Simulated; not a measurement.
# SiHO (quartet): PBE, r2SCAN, PBE0, B3LYP over vertical spin and charge gaps and displaced geometries, cc-pVDZ

Aim: run SiHO (quartet) with these functionals over vertical spin and charge gaps and displaced geometries, and hold them against the top wave-function level at the same points.

Method: cc-pVDZ, all electrons in the functionals; program: unnamed code, Gaussian basis.

Plan: PBE, r2SCAN, PBE0, B3LYP, at charge 0, quartet; charge 0, doublet; charge 0, sextet; charge 1, triplet; charge 1, quintet; displaced geometry v1; displaced geometry v2.

35 further runs of the same task are left out: 9 for a known fault of the program, 10 that didn't finish, 16 set aside as unsound or not needed.

## (1) What is computed

The geometry is a PBE0/def2-TZVP stationary point (not a proven minimum).

3 atoms, charge 0, spin multiplicity 4.

Atoms are counted from 1 here; the program's logs count them from 0.

Bond lengths: Si1–O2 1.728 Å, Si1–H3 1.496 Å. Angles: O2–Si1–H3 115.5°.

Geometry (Å):

```
Si    0.0000   -0.0944    0.5921
O     0.0000    0.0915   -1.1262
H     0.0000    1.1795    1.3768
```

No dispersion term is added. B3LYP takes the VWN-RPA correlation.

The geometry shown and the zero of energy belong to the point charge 0, quartet. The yardstick, UCCSDT(Q), and other wave-function levels (R restricted, U unrestricted, valence and pair active spaces) come from earlier runs.

## (2) PBE, charge 0, quartet

The input, in.yaml:

```yaml
crystal:
  periodic: [false, false, false]
  atoms:
    - {symbol: Si, position_ang: [0.000000, -0.094440, 0.592147]}
    - {symbol: O, position_ang: [0.000000, 0.091474, -1.126196]}
    - {symbol: H, position_ang: [0.000000, 1.179495, 1.376770]}
basis:
  gaussian: {orbitals: cc-pVDZ}
magnetization: {spin_polarized: true, initial_magnetization: 3}
hamiltonian: {xc: {name: PBE}}
output: {orbitals: {seedname: orbitals}}
```

The run is started by

```
> dft run in.yaml --threads 1 --pin off --events-out ev --progress --plain --max-ram 2393MiB
```

The log of the run (excerpt; [...] marks lines left out):

```text
Functional definition: PBE
  name "PBE"
  cite "Perdew, Burke & Ernzerhof, Phys. Rev. Lett. 77, 3865 (1996) doi:10.1103/PhysRevLett.77.3865"
  parent pbe
[...]
431 factors; their error is unknown
[...]
mean field -9929.68478535 eV, -364.9091852797 hartree, gradient 2.1e-6 eV, S^2 3.753182; 5 other end points of the search recorded, 0 dependent functions left out
reference -9929.68481185 eV, -364.9091862534 hartree; 13, 10 occupied and 24, 27 virtual orbitals, 431 factors
Total energy: -9929.68481185 eV, -364.9091862534 hartree
```

It took 1.5 s on 1 thread of AMD EPYC 9R45, shared host.

From the report: ⟨S²⟩ of the determinant 3.753 (pure quartet: 3.75).

## (3) PBE, charge 0, doublet

Changes to in.yaml since step 2:

```diff
@@ -8,3 +8,3 @@
   gaussian: {orbitals: cc-pVDZ}
-magnetization: {spin_polarized: true, initial_magnetization: 3}
+magnetization: {spin_polarized: true, initial_magnetization: 1}
 hamiltonian: {xc: {name: PBE}}
```

Launched as before.

The log of the run (excerpt; [...] marks lines left out):

```text
Functional definition: PBE
  name "PBE"
  cite "Perdew, Burke & Ernzerhof, Phys. Rev. Lett. 77, 3865 (1996) doi:10.1103/PhysRevLett.77.3865"
  parent pbe
[...]
431 factors; their error is unknown
[...]
mean field -9932.77082944 eV, -365.0225953081 hartree, gradient 1.5e-5 eV, S^2 0.754254; 0 other end points of the search recorded, 0 dependent functions left out
reference -9932.77085400 eV, -365.0225962105 hartree; 12, 11 occupied and 25, 26 virtual orbitals, 431 factors
Total energy: -9932.77085400 eV, -365.0225962105 hartree
```

Wall time 0.36 s (1 thread of AMD EPYC 9R45, shared host).

From the report: ⟨S²⟩ of the determinant 0.754 (pure doublet: 0.75).

From charge 0, quartet: -71.2 kcal/mol.

## (4) PBE, charge 0, sextet

Changes to in.yaml since step 3:

```diff
@@ -8,3 +8,3 @@
   gaussian: {orbitals: cc-pVDZ}
-magnetization: {spin_polarized: true, initial_magnetization: 1}
+magnetization: {spin_polarized: true, initial_magnetization: 5}
 hamiltonian: {xc: {name: PBE}}
```

Launched as before.

The log of the run (excerpt; [...] marks lines left out):

```text
Functional definition: PBE
  name "PBE"
  cite "Perdew, Burke & Ernzerhof, Phys. Rev. Lett. 77, 3865 (1996) doi:10.1103/PhysRevLett.77.3865"
  parent pbe
[...]
431 factors; their error is unknown
[...]
mean field -9922.39831771 eV, -364.6414125327 hartree, gradient 1.2e-5 eV, S^2 8.752486; 7 other end points of the search recorded, 0 dependent functions left out
reference -9922.39834623 eV, -364.6414135807 hartree; 14, 9 occupied and 23, 28 virtual orbitals, 431 factors
Total energy: -9922.39834623 eV, -364.6414135807 hartree
```

Run time: 1.2 s. Hardware: 1 thread of AMD EPYC 9R45, shared host.

From the report: ⟨S²⟩ of the determinant 8.752 (pure sextet: 8.75).

From charge 0, quartet: +168.0 kcal/mol.

## (5) PBE, charge 1, triplet

Changes to in.yaml since step 4:

```diff
@@ -8,3 +8,4 @@
   gaussian: {orbitals: cc-pVDZ}
-magnetization: {spin_polarized: true, initial_magnetization: 5}
+total_charge: 1
+magnetization: {spin_polarized: true, initial_magnetization: 2}
 hamiltonian: {xc: {name: PBE}}
```

Launched as before.

The log of the run (excerpt; [...] marks lines left out):

```text
Functional definition: PBE
  name "PBE"
  cite "Perdew, Burke & Ernzerhof, Phys. Rev. Lett. 77, 3865 (1996) doi:10.1103/PhysRevLett.77.3865"
  parent pbe
[...]
431 factors; their error is unknown
[...]
mean field -9922.06639382 eV, -364.6292145546 hartree, gradient 8.6e-6 eV, S^2 2.004426; 4 other end points of the search recorded, 0 dependent functions left out
reference -9922.06641902 eV, -364.6292154809 hartree; 12, 10 occupied and 25, 27 virtual orbitals, 431 factors
Total energy: -9922.06641902 eV, -364.6292154809 hartree
```

Run time: 0.75 s. Hardware: 1 thread of AMD EPYC 9R45, shared host.

From the report: ⟨S²⟩ of the determinant 2.004 (pure triplet: 2.00).

From charge 0, quartet: +175.7 kcal/mol.

## (6) PBE, charge 1, quintet

Changes to in.yaml since step 5:

```diff
@@ -9,3 +9,3 @@
 total_charge: 1
-magnetization: {spin_polarized: true, initial_magnetization: 2}
+magnetization: {spin_polarized: true, initial_magnetization: 4}
 hamiltonian: {xc: {name: PBE}}
```

Launched as before.

The log of the run (excerpt; [...] marks lines left out):

```text
Functional definition: PBE
  name "PBE"
  cite "Perdew, Burke & Ernzerhof, Phys. Rev. Lett. 77, 3865 (1996) doi:10.1103/PhysRevLett.77.3865"
  parent pbe
[...]
431 factors; their error is unknown
[...]
mean field -9917.30451621 eV, -364.4542187804 hartree, gradient 3.8e-6 eV, S^2 6.004439; 7 other end points of the search recorded, 0 dependent functions left out
reference -9917.30454357 eV, -364.4542197857 hartree; 13, 9 occupied and 24, 28 virtual orbitals, 431 factors
Total energy: -9917.30454357 eV, -364.4542197857 hartree
```

It took 1.1 s on 1 thread of AMD EPYC 9R45, shared host.

From the report: ⟨S²⟩ of the determinant 6.004 (pure quintet: 6.00).

From charge 0, quartet: +285.5 kcal/mol.

## (7) PBE, displaced geometry v1

The input, in.yaml:

```yaml
crystal:
  periodic: [false, false, false]
  atoms:
    - {symbol: Si, position_ang: [-0.000758, -0.089677, 0.597306]}
    - {symbol: O, position_ang: [-0.001591, 0.080094, -1.132190]}
    - {symbol: H, position_ang: [0.046373, 1.227425, 1.328163]}
basis:
  gaussian: {orbitals: cc-pVDZ}
magnetization: {spin_polarized: true, initial_magnetization: 3}
hamiltonian: {xc: {name: PBE}}
output: {orbitals: {seedname: orbitals}}
```

The command is unchanged.

The log of the run (excerpt; [...] marks lines left out):

```text
Functional definition: PBE
  name "PBE"
  cite "Perdew, Burke & Ernzerhof, Phys. Rev. Lett. 77, 3865 (1996) doi:10.1103/PhysRevLett.77.3865"
  parent pbe
[...]
431 factors; their error is unknown
[...]
mean field -9929.70110689 eV, -364.9097850850 hartree, gradient 1.7e-6 eV, S^2 3.753255; 5 other end points of the search recorded, 0 dependent functions left out
reference -9929.70113360 eV, -364.9097860668 hartree; 13, 10 occupied and 24, 27 virtual orbitals, 431 factors
Total energy: -9929.70113360 eV, -364.9097860668 hartree
```

Wall time 1.5 s (1 thread of AMD EPYC 9R45, shared host).

From the report: ⟨S²⟩ of the determinant 3.753 (pure quartet: 3.75).

From charge 0, quartet: -0.4 kcal/mol.

## (8) PBE, displaced geometry v2

The input, in.yaml:

```yaml
crystal:
  periodic: [false, false, false]
  atoms:
    - {symbol: Si, position_ang: [0.060472, -0.096873, 0.587957]}
    - {symbol: O, position_ang: [-0.104402, 0.097414, -1.118792]}
    - {symbol: H, position_ang: [-0.027782, 1.153012, 1.375994]}
basis:
  gaussian: {orbitals: cc-pVDZ}
magnetization: {spin_polarized: true, initial_magnetization: 3}
hamiltonian: {xc: {name: PBE}}
output: {orbitals: {seedname: orbitals}}
```

Same command.

The log of the run (excerpt; [...] marks lines left out):

```text
Functional definition: PBE
  name "PBE"
  cite "Perdew, Burke & Ernzerhof, Phys. Rev. Lett. 77, 3865 (1996) doi:10.1103/PhysRevLett.77.3865"
  parent pbe
[...]
431 factors; their error is unknown
[...]
mean field -9929.67054203 eV, -364.9086618470 hartree, gradient 4.5e-6 eV, S^2 3.753165; 4 other end points of the search recorded, 0 dependent functions left out
reference -9929.67056865 eV, -364.9086628254 hartree; 13, 10 occupied and 24, 27 virtual orbitals, 431 factors
Total energy: -9929.67056865 eV, -364.9086628254 hartree
```

Run time: 1.3 s. Hardware: 1 thread of AMD EPYC 9R45, shared host.

From the report: ⟨S²⟩ of the determinant 3.753 (pure quartet: 3.75).

From charge 0, quartet: +0.3 kcal/mol.

## (9) r2SCAN, charge 0, quartet

The input, in.yaml:

```yaml
crystal:
  periodic: [false, false, false]
  atoms:
    - {symbol: Si, position_ang: [0.000000, -0.094440, 0.592147]}
    - {symbol: O, position_ang: [0.000000, 0.091474, -1.126196]}
    - {symbol: H, position_ang: [0.000000, 1.179495, 1.376770]}
basis:
  gaussian: {orbitals: cc-pVDZ}
magnetization: {spin_polarized: true, initial_magnetization: 3}
hamiltonian: {xc: {name: r2SCAN}}
```

Launched as before.

The log of the run (excerpt; [...] marks lines left out):

```text
Functional definition: r2SCAN
  name "r2SCAN"
  cite "Furness, Kaplan, Ning, Perdew & Sun, J. Phys. Chem. Lett. 11, 8208 (2020) doi:10.1021/acs.jpclett.0c02405"
  cite "Furness, Kaplan, Ning, Perdew & Sun, J. Phys. Chem. Lett. 11, 9248 (2020) doi:10.1021/acs.jpclett.0c03077"
  parent r2scan
[...]
431 factors; their error is unknown
[...]
mean field -9934.37761287 eV, -365.0816435099 hartree, gradient 1.1e-6 eV, S^2 3.757361; 4 other end points of the search recorded, 0 dependent functions left out
reference -9934.37762131 eV, -365.0816438201 hartree; 13, 10 occupied and 24, 27 virtual orbitals, 431 factors
Total energy: -9934.37762131 eV, -365.0816438201 hartree
```

It took 3 s on 1 thread of AMD EPYC 9R45, shared host.

From the report: ⟨S²⟩ of the determinant 3.757 (pure quartet: 3.75).

## (10) r2SCAN, charge 0, doublet

Changes to in.yaml since step 9:

```diff
@@ -8,3 +8,4 @@
   gaussian: {orbitals: cc-pVDZ}
-magnetization: {spin_polarized: true, initial_magnetization: 3}
+magnetization: {spin_polarized: true, initial_magnetization: 1}
 hamiltonian: {xc: {name: r2SCAN}}
+output: {forces: true}
```

The command is unchanged.

The log of the run:

```text
Functional definition: r2SCAN
  name "r2SCAN"
  cite "Furness, Kaplan, Ning, Perdew & Sun, J. Phys. Chem. Lett. 11, 8208 (2020) doi:10.1021/acs.jpclett.0c02405"
  cite "Furness, Kaplan, Ning, Perdew & Sun, J. Phys. Chem. Lett. 11, 9248 (2020) doi:10.1021/acs.jpclett.0c03077"
  parent r2scan
  parameter k0 = 0.174
  parameter k1 = 0.065
  parameter a1 = 4.9479
  exchange = r2scan_x(k0 = k0, k1 = k1, a1 = a1)
  correlation = r2scan_c
431 factors; their error is unknown
mean field evaluation 1: about -9927.9312 eV, gradient 4.5e1 eV
mean field evaluation 2: about -9774.7543 eV, gradient 1.3e2 eV
mean field evaluation 4: about -9935.7943 eV, gradient 1.5e1 eV
mean field evaluation 8: about -9937.0438 eV, gradient 9.9e-2 eV
mean field evaluation 16: about -9937.0276 eV, gradient 5.7e-4 eV
mean field -9937.02755050 eV, -365.1790269216 hartree, gradient 8.1e-5 eV, S^2 0.761833; 2 other end points of the search recorded, 0 dependent functions left out
the calculation of the forces begins
reference -9937.02755839 eV, -365.1790272117 hartree; 12, 11 occupied and 25, 26 virtual orbitals, 431 factors
Total energy: -9937.02755839 eV, -365.1790272117 hartree
Atom 0 at     0.000000    -0.094440     0.592147 Å, force     0.000000    -0.221564    -4.967790 eV/Å
Atom 1 at     0.000000     0.091474    -1.126196 Å, force    -0.000000    -0.402536     4.730852 eV/Å
Atom 2 at     0.000000     1.179495     1.376770 Å, force    -0.000000     0.624100     0.236938 eV/Å
Dipole moment:     0.000000     0.031757     0.644090 e Å
```

It took 0.93 s on 1 thread of AMD EPYC 9R45, shared host.

From the report: ⟨S²⟩ of the determinant 0.762 (pure doublet: 0.75).

From charge 0, quartet: -61.1 kcal/mol.

## (11) r2SCAN, charge 0, sextet

Changes to in.yaml since step 10:

```diff
@@ -8,4 +8,3 @@
   gaussian: {orbitals: cc-pVDZ}
-magnetization: {spin_polarized: true, initial_magnetization: 1}
+magnetization: {spin_polarized: true, initial_magnetization: 5}
 hamiltonian: {xc: {name: r2SCAN}}
-output: {forces: true}
```

Same command.

The log of the run (excerpt; [...] marks lines left out):

```text
Functional definition: r2SCAN
  name "r2SCAN"
  cite "Furness, Kaplan, Ning, Perdew & Sun, J. Phys. Chem. Lett. 11, 8208 (2020) doi:10.1021/acs.jpclett.0c02405"
  cite "Furness, Kaplan, Ning, Perdew & Sun, J. Phys. Chem. Lett. 11, 9248 (2020) doi:10.1021/acs.jpclett.0c03077"
  parent r2scan
[...]
431 factors; their error is unknown
[...]
mean field -9927.05010024 eV, -364.8123623878 hartree, gradient 3.7e-5 eV, S^2 8.755568; 4 other end points of the search recorded, 0 dependent functions left out
reference -9927.05010982 eV, -364.8123627395 hartree; 14, 9 occupied and 23, 28 virtual orbitals, 431 factors
Total energy: -9927.05010982 eV, -364.8123627395 hartree
```

Wall time 1.4 s (1 thread of AMD EPYC 9R45, shared host).

From the report: ⟨S²⟩ of the determinant 8.756 (pure sextet: 8.75).

From charge 0, quartet: +169.0 kcal/mol.

## (12) r2SCAN, charge 1, triplet

Changes to in.yaml since step 11:

```diff
@@ -8,3 +8,4 @@
   gaussian: {orbitals: cc-pVDZ}
-magnetization: {spin_polarized: true, initial_magnetization: 5}
+total_charge: 1
+magnetization: {spin_polarized: true, initial_magnetization: 2}
 hamiltonian: {xc: {name: r2SCAN}}
```

Launched as before.

The log of the run (excerpt; [...] marks lines left out):

```text
Functional definition: r2SCAN
  name "r2SCAN"
  cite "Furness, Kaplan, Ning, Perdew & Sun, J. Phys. Chem. Lett. 11, 8208 (2020) doi:10.1021/acs.jpclett.0c02405"
  cite "Furness, Kaplan, Ning, Perdew & Sun, J. Phys. Chem. Lett. 11, 9248 (2020) doi:10.1021/acs.jpclett.0c03077"
  parent r2scan
[...]
431 factors; their error is unknown
[...]
mean field -9926.54902308 eV, -364.7939481416 hartree, gradient 1.3e-5 eV, S^2 2.009886; 1 other end points of the search recorded, 0 dependent functions left out
reference -9926.54903156 eV, -364.7939484534 hartree; 12, 10 occupied and 25, 27 virtual orbitals, 431 factors
Total energy: -9926.54903156 eV, -364.7939484534 hartree
```

Run time: 1.4 s. Hardware: 1 thread of AMD EPYC 9R45, shared host.

From the report: ⟨S²⟩ of the determinant 2.010 (pure triplet: 2.00).

From charge 0, quartet: +180.5 kcal/mol.

## (13) r2SCAN, charge 1, quintet

Changes to in.yaml since step 12:

```diff
@@ -9,3 +9,4 @@
 total_charge: 1
-magnetization: {spin_polarized: true, initial_magnetization: 2}
+magnetization: {spin_polarized: true, initial_magnetization: 4}
 hamiltonian: {xc: {name: r2SCAN}}
+output: {forces: true}
```

Launched as before.

The log of the run:

```text
Functional definition: r2SCAN
  name "r2SCAN"
  cite "Furness, Kaplan, Ning, Perdew & Sun, J. Phys. Chem. Lett. 11, 8208 (2020) doi:10.1021/acs.jpclett.0c02405"
  cite "Furness, Kaplan, Ning, Perdew & Sun, J. Phys. Chem. Lett. 11, 9248 (2020) doi:10.1021/acs.jpclett.0c03077"
  parent r2scan
  parameter k0 = 0.174
  parameter k1 = 0.065
  parameter a1 = 4.9479
  exchange = r2scan_x(k0 = k0, k1 = k1, a1 = a1)
  correlation = r2scan_c
431 factors; their error is unknown
mean field evaluation 1: about -9910.8582 eV, gradient 4.6e1 eV
mean field evaluation 2: about -9814.1624 eV, gradient 1.2e2 eV
mean field evaluation 4: about -9920.6753 eV, gradient 1.4e1 eV
mean field evaluation 8: about -9921.9756 eV, gradient 1.9e-1 eV
mean field evaluation 16: about -9921.9601 eV, gradient 7.9e-5 eV
mean field evaluation 32: about -9921.9188 eV, gradient 2.6e0 eV
mean field -9921.96007288 eV, -364.6253073324 hartree, gradient 4.2e-5 eV, S^2 6.009505; 4 other end points of the search recorded, 0 dependent functions left out
the calculation of the forces begins
reference -9921.96008182 eV, -364.6253076607 hartree; 13, 9 occupied and 24, 28 virtual orbitals, 431 factors
Total energy: -9921.96008182 eV, -364.6253076607 hartree
Atom 0 at     0.000000    -0.094440     0.592147 Å, force    -0.000000    -2.381649     5.011216 eV/Å
Atom 1 at     0.000000     0.091474    -1.126196 Å, force     0.000000     1.175478    -4.880862 eV/Å
Atom 2 at     0.000000     1.179495     1.376770 Å, force    -0.000000     1.206171    -0.130354 eV/Å
Dipole moment:     0.000000     0.044507     0.132289 e Å
```

Wall time 1.3 s (1 thread of AMD EPYC 9R45, shared host).

From the report: ⟨S²⟩ of the determinant 6.010 (pure quintet: 6.00).

From charge 0, quartet: +286.4 kcal/mol.

## (14) r2SCAN, displaced geometry v1

The input, in.yaml:

```yaml
crystal:
  periodic: [false, false, false]
  atoms:
    - {symbol: Si, position_ang: [-0.000758, -0.089677, 0.597306]}
    - {symbol: O, position_ang: [-0.001591, 0.080094, -1.132190]}
    - {symbol: H, position_ang: [0.046373, 1.227425, 1.328163]}
basis:
  gaussian: {orbitals: cc-pVDZ}
magnetization: {spin_polarized: true, initial_magnetization: 3}
hamiltonian: {xc: {name: r2SCAN}}
output: {forces: true}
```

The command is unchanged.

The log of the run:

```text
Functional definition: r2SCAN
  name "r2SCAN"
  cite "Furness, Kaplan, Ning, Perdew & Sun, J. Phys. Chem. Lett. 11, 8208 (2020) doi:10.1021/acs.jpclett.0c02405"
  cite "Furness, Kaplan, Ning, Perdew & Sun, J. Phys. Chem. Lett. 11, 9248 (2020) doi:10.1021/acs.jpclett.0c03077"
  parent r2scan
  parameter k0 = 0.174
  parameter k1 = 0.065
  parameter a1 = 4.9479
  exchange = r2scan_x(k0 = k0, k1 = k1, a1 = a1)
  correlation = r2scan_c
431 factors; their error is unknown
mean field evaluation 1: about -9933.1345 eV, gradient 1.7e1 eV
mean field evaluation 2: about -9928.9442 eV, gradient 3.5e1 eV
mean field evaluation 4: about -9934.3338 eV, gradient 1.0e0 eV
mean field evaluation 8: about -9934.3281 eV, gradient 3.5e-2 eV
mean field evaluation 16: about -9934.3281 eV, gradient 5.7e-5 eV
mean field evaluation 32: about -9934.3865 eV, gradient 1.8e-5 eV
mean field -9934.38652695 eV, -365.0819710962 hartree, gradient 6.7e-8 eV, S^2 3.757547; 4 other end points of the search recorded, 0 dependent functions left out
the calculation of the forces begins
reference -9934.38653541 eV, -365.0819714071 hartree; 13, 10 occupied and 24, 27 virtual orbitals, 431 factors
Total energy: -9934.38653541 eV, -365.0819714071 hartree
Atom 0 at    -0.000758    -0.089677     0.597306 Å, force     0.003127    -0.010172     0.916008 eV/Å
Atom 1 at    -0.001591     0.080094    -1.132190 Å, force    -0.003236     0.018462    -1.018439 eV/Å
Atom 2 at     0.046373     1.227425     1.328163 Å, force     0.000109    -0.008290     0.102431 eV/Å
Dipole moment:     0.000318    -0.015328     0.220137 e Å
```

Run time: 3.7 s. Hardware: 1 thread of AMD EPYC 9R45, shared host.

From the report: ⟨S²⟩ of the determinant 3.758 (pure quartet: 3.75).

From charge 0, quartet: -0.2 kcal/mol.

## (15) r2SCAN, displaced geometry v2

The input, in.yaml:

```yaml
crystal:
  periodic: [false, false, false]
  atoms:
    - {symbol: Si, position_ang: [0.060472, -0.096873, 0.587957]}
    - {symbol: O, position_ang: [-0.104402, 0.097414, -1.118792]}
    - {symbol: H, position_ang: [-0.027782, 1.153012, 1.375994]}
basis:
  gaussian: {orbitals: cc-pVDZ}
magnetization: {spin_polarized: true, initial_magnetization: 3}
hamiltonian: {xc: {name: r2SCAN}}
```

Launched as before.

The log of the run (excerpt; [...] marks lines left out):

```text
Functional definition: r2SCAN
  name "r2SCAN"
  cite "Furness, Kaplan, Ning, Perdew & Sun, J. Phys. Chem. Lett. 11, 8208 (2020) doi:10.1021/acs.jpclett.0c02405"
  cite "Furness, Kaplan, Ning, Perdew & Sun, J. Phys. Chem. Lett. 11, 9248 (2020) doi:10.1021/acs.jpclett.0c03077"
  parent r2scan
[...]
431 factors; their error is unknown
[...]
mean field -9934.36831387 eV, -365.0813017781 hartree, gradient 1.5e-6 eV, S^2 3.757319; 4 other end points of the search recorded, 0 dependent functions left out
reference -9934.36832233 eV, -365.0813020890 hartree; 13, 10 occupied and 24, 27 virtual orbitals, 431 factors
Total energy: -9934.36832233 eV, -365.0813020890 hartree
```

It took 3 s on 1 thread of AMD EPYC 9R45, shared host.

From the report: ⟨S²⟩ of the determinant 3.757 (pure quartet: 3.75).

From charge 0, quartet: +0.2 kcal/mol.

## (16) PBE0, charge 0, quartet

The input, in.yaml:

```yaml
crystal:
  periodic: [false, false, false]
  atoms:
    - {symbol: Si, position_ang: [0.000000, -0.094440, 0.592147]}
    - {symbol: O, position_ang: [0.000000, 0.091474, -1.126196]}
    - {symbol: H, position_ang: [0.000000, 1.179495, 1.376770]}
basis:
  gaussian: {orbitals: cc-pVDZ}
magnetization: {spin_polarized: true, initial_magnetization: 3}
hamiltonian: {xc: {name: PBE0}}
output: {orbitals: {seedname: orbitals}}
```

Same command.

The log of the run (excerpt; [...] marks lines left out):

```text
Functional definition: PBE0
  name "PBE0"
  cite "Adamo & Barone, J. Chem. Phys. 110, 6158 (1999) doi:10.1063/1.478522"
  cite "Perdew, Burke & Ernzerhof, Phys. Rev. Lett. 77, 3865 (1996) doi:10.1103/PhysRevLett.77.3865"
  parent pbe
[...]
357 factors; integrals over basis functions are off by at most 1.0e-3 eV
[...]
mean field -9930.50925007 eV, -364.9394837992 hartree, gradient 5.8e-6 eV, S^2 3.754877; 2 other end points of the search recorded, 0 dependent functions left out
reference -9930.50926998 eV, -364.9394845307 hartree; 13, 10 occupied and 24, 27 virtual orbitals, 357 factors
Total energy: -9930.50926998 eV, -364.9394845307 hartree
```

It took 1.3 s on 1 thread of AMD EPYC 9R45, shared host.

From the report: ⟨S²⟩ of the determinant 3.755 (pure quartet: 3.75).

(Continued in part 2 of 3.)
